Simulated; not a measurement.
# BSiH (singlet): correlated methods under varied settings at angle Si1–B2–H3 = 180.0°

Aim: run BSiH (singlet) at one geometry under a spread of methods and options, and see what each costs and gives.

Method: the settings change from run to run; program: unnamed code, Gaussian basis.

11 further runs of the same task are left out: 1 for a mislabelled method, 6 that didn't finish, 4 set aside as unsound or not needed.

### 1 The geometry

The geometry derives from a PBE0/def2-TZVP stationary point (not a proven minimum). One angle is set to the value named; bond lengths are kept.

3 atoms, charge 0, spin multiplicity 1.

Atoms are counted from 1 here; the program's logs count them from 0.

Bond lengths: Si1–B2 1.895 Å, B2–H3 1.186 Å. Angles: Si1–B2–H3 180.0°.

### 2 HF/def2-SVP

in.yaml reads:

```yaml
crystal:
  periodic: [false, false, false]
  atoms:
    - {symbol: Si, position_ang: [0.000000, 0.000000, 1.658754]}
    - {symbol: B, position_ang: [0.000000, 0.000000, -0.236394]}
    - {symbol: H, position_ang: [0.000000, 0.000000, -1.422360]}
basis:
  gaussian: {orbitals: def2-SVP}
magnetization: {spin_polarized: false}
hamiltonian: {xc: hf}
scf: {lower_state_search: off}
output: {orbitals: {seedname: orbitals}}
```

The run is started by

```
$ dft run in.yaml --threads 1 --pin off --events-out ev --progress --plain --max-ram 2393MiB
```

The program printed:

```text
Functional definition: HF
  name "HF"
  cite "Fock, Z. Phys. 61, 126 (1930) doi:10.1007/BF01340294"
  parent pbe
  exchange = exact_x
  correlation = 0
these checks for a lower state are left out or cut short: stability, starts, cluster_reference, orbital_swaps, neighbouring_geometries, increment
363 factors; integrals over basis functions are off by at most 9.5e-4 eV
mean field evaluation 1: about -8541.7962 eV, gradient 9.3e0 eV
mean field evaluation 2: about -8541.7964 eV, gradient 9.3e0 eV
mean field evaluation 4: about -8542.3487 eV, gradient 8.2e-1 eV
mean field evaluation 8: about -8542.3527 eV, gradient 1.5e-3 eV
mean field -8542.35273241 eV, -313.9256727013 hartree, gradient 2.5e-6 eV, S^2 0.000000; 0 other end points of the search recorded, 0 dependent functions left out
reference -8542.35273241 eV, -313.9256727013 hartree; 10, 10 occupied and 27, 27 virtual orbitals, 363 factors
Total energy: -8542.35273241 eV, -313.9256727013 hartree
Checks for a lower state left out: stability, starts, cluster_reference, orbital_swaps, neighbouring_geometries, increment
```

Run time: 0.06 s. Hardware: 1 thread of AMD EPYC 9R45, shared host.

### 3 CASCI(2,5)/6-31G*

in.yaml reads:

```yaml
crystal:
  periodic: [false, false, false]
  atoms:
    - {symbol: Si, position_ang: [0.000000, 0.000000, 1.658754]}
    - {symbol: B, position_ang: [0.000000, 0.000000, -0.236394]}
    - {symbol: H, position_ang: [0.000000, 0.000000, -1.422360]}
basis:
  gaussian: {orbitals: "6-31G*"}
hamiltonian: {pseudopotentials: {relativity: scalar}}
correlation: {active_space: {window: {electrons: 2, orbitals: 5}, fixed_orbitals: true}}
output: {forces: true}
```

Same command.

The program printed, shortened:

```text
Functional definition: HF
  name "HF"
  cite "Fock, Z. Phys. 61, 126 (1930) doi:10.1007/BF01340294"
  parent pbe
[...]
338 factors; integrals over basis functions are off by at most 7.1e-4 eV
[...]
mean field -8559.96058968 eV, -314.5727495211 hartree, gradient 6.1e-6 eV, S^2 0.000000; 2 other end points of the search recorded, 0 dependent functions left out
reference -8559.96058968 eV, -314.5727495211 hartree; 10, 10 occupied and 26, 26 virtual orbitals, 338 factors
state -8560.57670049 eV, -314.5953911758 hartree
[...]
Total energy: -8560.57670049 eV, -314.5953911758 hartree
Relativity: scalar
Atom 0 at     0.000000     0.000000     1.658754 Å, force    -0.000000    -0.000000     0.286061 eV/Å
Atom 1 at     0.000000     0.000000    -0.236394 Å, force     0.000000     0.000000    -0.556627 eV/Å
Atom 2 at     0.000000     0.000000    -1.422360 Å, force    -0.000000    -0.000000     0.270565 eV/Å
Dipole moment:     0.000000     0.000000    -0.267637 e Å
```

Run time: 0.15 s. Hardware: 1 thread of AMD EPYC 9R45, shared host.

From the report: 9 determinants; active occupations 1.48, 0.45, 0.06, 0.01, 0.00.

### 4 BCCD(T) on RHF/6-31G

in.yaml reads:

```yaml
crystal:
  periodic: [false, false, false]
  atoms:
    - {symbol: Si, position_ang: [0.000000, 0.000000, 1.658754]}
    - {symbol: B, position_ang: [0.000000, 0.000000, -0.236394]}
    - {symbol: H, position_ang: [0.000000, 0.000000, -1.422360]}
basis:
  gaussian: {orbitals: 6-31G}
magnetization: {spin_polarized: false}
correlation: {method: bccd_t, electrons: valence}
```

Launched as before.

The program printed, shortened:

```text
Functional definition: HF
  name "HF"
  cite "Fock, Z. Phys. 61, 126 (1930) doi:10.1007/BF01340294"
  parent pbe
[...]
298 factors; integrals over basis functions are off by at most 2.5e-4 eV
[...]
mean field -8544.28773863 eV, -313.9967828683 hartree, gradient 4.2e-6 eV, S^2 0.000000; 5 other end points of the search recorded, 0 dependent functions left out; unrestricted orbitals would lower it
[...]
determinant -8544.28773863 eV, -313.9967828683 hartree, with singles and doubles -8547.37267153 eV, -314.1101520616 hartree
determinant -8539.30023877 eV, -313.8134956291 hartree, with singles and doubles -8543.46550237 eV, -313.9665662431 hartree
6 core orbitals not correlated: weight in the atoms' cores, before any rotation towards them, 1.000 or more for the frozen orbitals, at most 0.000 for the correlated occupied ones
reference -8544.28773863 eV, -313.9967828683 hartree; 4, 4 occupied and 14, 14 virtual orbitals, 298 factors
second order -2.33940186 eV of doubles, -0.00000000 eV of singles
cycle   1  -3.08047480 eV  change    4.5e-3 eV  update   1.2e-2
[...]
cycle  11  -3.07961275 eV  change    7.1e-6 eV  update   3.9e-6
perturbative correction -0.09757633 eV, -0.0035858639 hartree
Total energy: -8547.46492770 eV, -314.1135424132 hartree
```

Wall time 0.21 s (1 thread of AMD EPYC 9R45, shared host).

From the report: correlation -3.1772 eV; largest double amplitude 0.19.

### 5 MP2 on RHF/6-31G*

in.yaml: that of step 4 with these lines changed.

```diff
@@ -7,4 +7,4 @@
 basis:
-  gaussian: {orbitals: 6-31G}
+  gaussian: {orbitals: "6-31G*"}
 magnetization: {spin_polarized: false}
-correlation: {method: bccd_t, electrons: valence}
+correlation: {method: mp2, electrons: outside_noble_gas}
```

The command is unchanged.

The program printed, shortened:

```text
Functional definition: HF
  name "HF"
  cite "Fock, Z. Phys. 61, 126 (1930) doi:10.1007/BF01340294"
  parent pbe
[...]
338 factors; integrals over basis functions are off by at most 7.1e-4 eV
[...]
mean field -8544.95929788 eV, -314.0214622158 hartree, gradient 6.1e-6 eV, S^2 0.000000; 2 other end points of the search recorded, 0 dependent functions left out; unrestricted orbitals would lower it
[...]
6 core orbitals not correlated: weight in the atoms' cores, before any rotation towards them, 1.000 or more for the frozen orbitals, at most 0.000 for the correlated occupied ones
reference -8544.95929788 eV, -314.0214622158 hartree; 4, 4 occupied and 26, 26 virtual orbitals, 338 factors
second order -3.58639727 eV of doubles, -0.00000000 eV of singles
Total energy: -8548.54569516 eV, -314.1532598847 hartree
```

Wall time 0.12 s (1 thread of AMD EPYC 9R45, shared host).

### 6 BCCD(T)/6-31G*

in.yaml: that of step 5 with these lines changed.

```diff
@@ -9,2 +9,5 @@
 magnetization: {spin_polarized: false}
-correlation: {method: mp2, electrons: outside_noble_gas}
+hamiltonian: {xc: {name: B3LYP}}
+correlation: {method: bccd_t, electrons: all}
+scf: {lower_state_search: off}
+output: {forces: true}
```

Same command.

The program printed, shortened:

```text
Functional definition: B3LYP
  name "B3LYP"
  cite "Stephens, Devlin, Chabalowski & Frisch, J. Phys. Chem. 98, 11623 (1994) doi:10.1021/j100096a001"
  cite "Becke, Phys. Rev. A 38, 3098 (1988) doi:10.1103/PhysRevA.38.3098"
  cite "Lee, Yang & Parr, Phys. Rev. B 37, 785 (1988) doi:10.1103/PhysRevB.37.785"
  cite "Vosko, Wilk & Nusair, Can. J. Phys. 58, 1200 (1980) doi:10.1139/p80-159"
[...]
338 factors; integrals over basis functions are off by at most 7.1e-4 eV
[...]
mean field -8565.59118860 eV, -314.7796702149 hartree, gradient 4.0e-6 eV, S^2 0.000000; 0 other end points of the search recorded, 0 dependent functions left out; unrestricted orbitals would lower it
reference -8544.70144433 eV, -314.0119862724 hartree; 10, 10 occupied and 26, 26 virtual orbitals, 338 factors
second order -4.24036547 eV of doubles, -0.21927662 eV of singles
cycle   1  -4.85435603 eV  change   -4.0e-1 eV  update   8.0e-2
[...]
cycle  14  -5.16699001 eV  change    4.0e-6 eV  update   2.0e-6
perturbative correction -0.21572855 eV, -0.0079278781 hartree
[...]
Total energy: -8550.08416289 eV, -314.2097975311 hartree
Atom 0 at     0.000000     0.000000     1.658754 Å, force     0.000000    -0.000000     0.223832 eV/Å
Atom 1 at     0.000000     0.000000    -0.236394 Å, force    -0.000000    -0.000000    -0.130204 eV/Å
Atom 2 at     0.000000     0.000000    -1.422360 Å, force    -0.000000    -0.000000    -0.093628 eV/Å
Dipole moment:    -0.000000     0.000000    -0.186923 e Å
Checks for a lower state left out: starts, cluster_reference, orbital_swaps, neighbouring_geometries, increment
```

Run time: 0.87 s. Hardware: 1 thread of AMD EPYC 9R45, shared host.

From the report: correlation -5.3827 eV; largest double amplitude 0.17.

### 7 BCCD on RHF/def2-mTZVP

in.yaml reads:

```yaml
crystal:
  periodic: [false, false, false]
  atoms:
    - {symbol: Si, position_ang: [0.000000, 0.000000, 1.658754]}
    - {symbol: B, position_ang: [0.000000, 0.000000, -0.236394]}
    - {symbol: H, position_ang: [0.000000, 0.000000, -1.422360]}
basis:
  gaussian: {orbitals: def2-mTZVP, fitting: {mean_field: def2-universal-jkfit}}
magnetization: {spin_polarized: false}
hamiltonian: {pseudopotentials: {relativity: scalar}}
correlation: {method: bccd, electrons: outside_noble_gas, diis_vectors: 2}
scf: {lower_state_search: full}
output: {forces: true}
```

Launched as before.

The program printed, shortened:

```text
Functional definition: HF
  name "HF"
  cite "Fock, Z. Phys. 61, 126 (1930) doi:10.1007/BF01340294"
  parent pbe
[...]
221 factors; integrals over basis functions are off by at most 3.2e-1 eV
[...]
mean field -8560.56509938 eV, -314.5949648428 hartree, gradient 2.6e-6 eV, S^2 0.000000; 5 other end points of the search recorded, 0 dependent functions left out; unrestricted orbitals would lower it
[...]
determinant -8560.56509938 eV, -314.5949648428 hartree, with singles and doubles -8565.02781620 eV, -314.7589666610 hartree
determinant -8555.30505453 eV, -314.4016617598 hartree, with singles and doubles -8560.72962427 eV, -314.6010110208 hartree
6 core orbitals not correlated: weight in the atoms' cores, before any rotation towards them, 1.000 or more for the frozen orbitals, at most 0.000 for the correlated occupied ones
reference -8560.56509938 eV, -314.5949648428 hartree; 4, 4 occupied and 34, 34 virtual orbitals, 221 factors
second order -3.55794275 eV of doubles, -0.00000000 eV of singles
cycle   1  -4.43224014 eV  change   -8.1e-2 eV  update   2.0e-2
[...]
cycle  17  -4.43935943 eV  change   -5.7e-7 eV  update   2.6e-6
[...]
Total energy: -8565.00445881 eV, -314.7581082926 hartree
Relativity: scalar
Atom 0 at     0.000000     0.000000     1.658754 Å, force     0.000000    -0.000000     0.014190 eV/Å
Atom 1 at     0.000000     0.000000    -0.236394 Å, force    -0.000000     0.000000    -0.142060 eV/Å
Atom 2 at     0.000000     0.000000    -1.422360 Å, force    -0.000000     0.000000     0.127870 eV/Å
Dipole moment:    -0.000000    -0.000000    -0.116899 e Å
```

Run time: 0.39 s. Hardware: 1 thread of AMD EPYC 9R45, shared host.

From the report: correlation -4.4394 eV; largest double amplitude 0.15.

### 8 BCCD on RHF/cc-pVTZ

in.yaml reads:

```yaml
crystal:
  periodic: [false, false, false]
  atoms:
    - {symbol: Si, position_ang: [0.000000, 0.000000, 1.658754]}
    - {symbol: B, position_ang: [0.000000, 0.000000, -0.236394]}
    - {symbol: H, position_ang: [0.000000, 0.000000, -1.422360]}
basis:
  gaussian: {orbitals: cc-pVTZ}
magnetization: {spin_polarized: false}
correlation: {method: bccd, electrons: valence}
accuracy: high
```

Same command.

The program printed, shortened:

```text
Functional definition: HF
  name "HF"
  cite "Fock, Z. Phys. 61, 126 (1930) doi:10.1007/BF01340294"
  parent pbe
[...]
1121 factors; integrals over basis functions are off by at most 3.8e-9 eV
[...]
mean field -8545.94177280 eV, -314.0575675029 hartree, gradient 1.6e-8 eV, S^2 0.000000; 2 other end points of the search recorded, 0 dependent functions left out; unrestricted orbitals would lower it
6 core orbitals not correlated: weight in the atoms' cores, before any rotation towards them, 1.000 or more for the frozen orbitals, at most 0.000 for the correlated occupied ones
reference -8545.94177280 eV, -314.0575675029 hartree; 4, 4 occupied and 68, 68 virtual orbitals, 1121 factors
second order -4.71804514 eV of doubles, -0.00000000 eV of singles
cycle   1  -5.32165919 eV  change   -6.0e-1 eV  update   8.0e-2
[...]
cycle  29  -5.64534351 eV  change   5.9e-10 eV  update  5.8e-10
Total energy: -8551.58711631 eV, -314.2650300503 hartree
```

Wall time 1.9 s (1 thread of AMD EPYC 9R45, shared host); peak memory 0.35 GiB.

From the report: correlation -5.6453 eV; largest double amplitude 0.14.

### 9 HF/cc-pVDZ

in.yaml: that of step 8 with these lines changed.

```diff
@@ -7,5 +7,5 @@
 basis:
-  gaussian: {orbitals: cc-pVTZ}
-magnetization: {spin_polarized: false}
-correlation: {method: bccd, electrons: valence}
-accuracy: high
+  gaussian: {orbitals: cc-pVDZ}
+magnetization: {spin_polarized: true, initial_magnetization: 0}
+hamiltonian: {xc: hf}
+output: {forces: true, orbitals: {seedname: orbitals}}
```

Launched as before.

The program printed, shortened:

```text
Functional definition: HF
  name "HF"
  cite "Fock, Z. Phys. 61, 126 (1930) doi:10.1007/BF01340294"
  parent pbe
[...]
362 factors; integrals over basis functions are off by at most 1.1e-3 eV
[...]
mean field -8546.46174482 eV, -314.0766761223 hartree, gradient 2.2e-5 eV, S^2 1.012540; 8 other end points of the search recorded, 0 dependent functions left out
[...]
reference -8546.46174482 eV, -314.0766761223 hartree; 10, 10 occupied and 27, 27 virtual orbitals, 362 factors
Total energy: -8546.46174482 eV, -314.0766761223 hartree
Atom 0 at     0.000000     0.000000     1.658754 Å, force     0.000000    -0.000000    -0.470301 eV/Å
Atom 1 at     0.000000     0.000000    -0.236394 Å, force     0.000000    -0.000000     0.493633 eV/Å
Atom 2 at     0.000000     0.000000    -1.422360 Å, force    -0.000000    -0.000000    -0.023332 eV/Å
Dipole moment:     0.000000     0.000000    -0.215268 e Å
```

Run time: 0.33 s. Hardware: 1 thread of AMD EPYC 9R45, shared host.

From the report: ⟨S²⟩ of the determinant 1.013 (pure singlet: 0.00). The determinant is far from a pure spin state, so its energy mixes those of several spin states (harmless only where they are near-degenerate, as at dissociation).

### 10 BCCD on RHF/6-31G

in.yaml reads:

```yaml
crystal:
  periodic: [false, false, false]
  atoms:
    - {symbol: Si, position_ang: [0.000000, 0.000000, 1.658754]}
    - {symbol: B, position_ang: [0.000000, 0.000000, -0.236394]}
    - {symbol: H, position_ang: [0.000000, 0.000000, -1.422360]}
basis:
  gaussian: {orbitals: 6-31G}
magnetization: {spin_polarized: false}
correlation: {method: bccd, electrons: valence}
scf: {lower_state_search: off}
output: {forces: true}
```

Same command.

The program printed, shortened:

```text
Functional definition: HF
  name "HF"
  cite "Fock, Z. Phys. 61, 126 (1930) doi:10.1007/BF01340294"
  parent pbe
[...]
298 factors; integrals over basis functions are off by at most 2.5e-4 eV
[...]
mean field -8544.28773863 eV, -313.9967828683 hartree, gradient 4.2e-6 eV, S^2 0.000000; 0 other end points of the search recorded, 0 dependent functions left out; unrestricted orbitals would lower it
6 core orbitals not correlated: weight in the atoms' cores, before any rotation towards them, 1.000 or more for the frozen orbitals, at most 0.000 for the correlated occupied ones
reference -8544.28773863 eV, -313.9967828683 hartree; 4, 4 occupied and 14, 14 virtual orbitals, 298 factors
second order -2.33940186 eV of doubles, -0.00000000 eV of singles
cycle   1  -2.79778045 eV  change   -4.6e-1 eV  update   7.9e-2
[...]
cycle  14  -3.07961048 eV  change    1.4e-6 eV  update   2.2e-6
[...]
Total energy: -8547.36734911 eV, -314.1099564661 hartree
Atom 0 at     0.000000     0.000000     1.658754 Å, force     0.000000     0.000000     1.349822 eV/Å
Atom 1 at     0.000000     0.000000    -0.236394 Å, force     0.000000    -0.000000    -1.093129 eV/Å
Atom 2 at     0.000000     0.000000    -1.422360 Å, force    -0.000000    -0.000000    -0.256693 eV/Å
Dipole moment:    -0.000000    -0.000000    -0.218310 e Å
Checks for a lower state left out: starts, cluster_reference, orbital_swaps, neighbouring_geometries, increment
```

Wall time 0.18 s (1 thread of AMD EPYC 9R45, shared host).

From the report: correlation -3.0796 eV; largest double amplitude 0.19.

### 11 The runs in one table

Where basis and cores are those of an earlier FCI/6-31G run (-8547.5739 eV), and the state is the same kind, the miss against it is given.

```csv
level,correlated,functions,energy (eV),from FCI (meV),time
HF/def2-SVP,,37,-8542.3527,,0.06 s
"CASCI(2,5)/6-31G* (relativity set)",,36,-8560.5767,,0.15 s
BCCD(T) on RHF/6-31G,valence,24,-8547.4649,108.9,0.21 s
MP2 on RHF/6-31G*,outside noble gas,36,-8548.5457,,0.12 s
BCCD(T)/6-31G* (on B3LYP orbitals),all,36,-8550.0842,,0.87 s
BCCD on RHF/def2-mTZVP (relativity set),outside noble gas,44,-8565.0045,,0.39 s
BCCD on RHF/cc-pVTZ,valence,78,-8551.5871,,1.9 s
HF/cc-pVDZ,,37,-8546.4617,,0.33 s
BCCD on RHF/6-31G,valence,24,-8547.3673,206.5,0.18 s
```

### 12 Outcome

```
quantity                       value
    runs                           9
quickest         HF/def2-SVP, 0.06 s
 slowest  BCCD on RHF/cc-pVTZ, 1.9 s
```

**Reading.** Total energies in different bases, with other cores or another treatment of relativity can't be set against each other. BCCD on RHF/cc-pVTZ took 31 times as long as HF/def2-SVP; the jobs differ in more than the method. Among the correlated runs with a miss given, it spans +109 to +207 meV.
